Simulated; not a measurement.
According to plane-wave PAW PBE, PdS₂ in the orthorhombic phase (Pbca; Pd on 4a, S on 8c) relaxes to a = 5.493 Å, b = 5.586 Å, c = 8.804 Å. Pd has 4 nearest neighbours from 2.33 Å (square planar). Against the elements it lies at -288 meV/atom, with no fitted shifts.

It is gapped at this level: 0.70 eV (indirect).

Measured, for comparison: gap (eV) 0.70 [indirect, bulk, cited; temperature not stated; as given in Two-dimensional noble-metal chalcogenides and phosphochalcogenides, Angew. Chem. Int. Ed. (2020), anie201914886, PMC7463173] against 0.70 (no spin–orbit coupling). The calculation is for a static lattice.

The workflow started from a Materials Project entry (that database holds measured and hypothetical structures alike); the Crystallography Open Database files this formula in space group No. 61, but the cells were not matched. Whether it is the stable phase at ambient conditions was not checked. The cell was relaxed with PBE under the symmetry of its start; whether a distortion lowers the energy is not shown. The run is not spin-polarised. The volume lies over 15 % above that of the usual cell of this phase: another minimum, or an error of the functional. A crystal of weakly bound layers computed without a dispersion correction: the cell and the soft elastic constants depend strongly on that. The references are the lowest solids computed at this level, not always the standard phases. Scalar-relativistic: spin–orbit coupling is off unless named, which matters more the heavier the elements.

Potentials: the earlier of the program's two PAW sets.
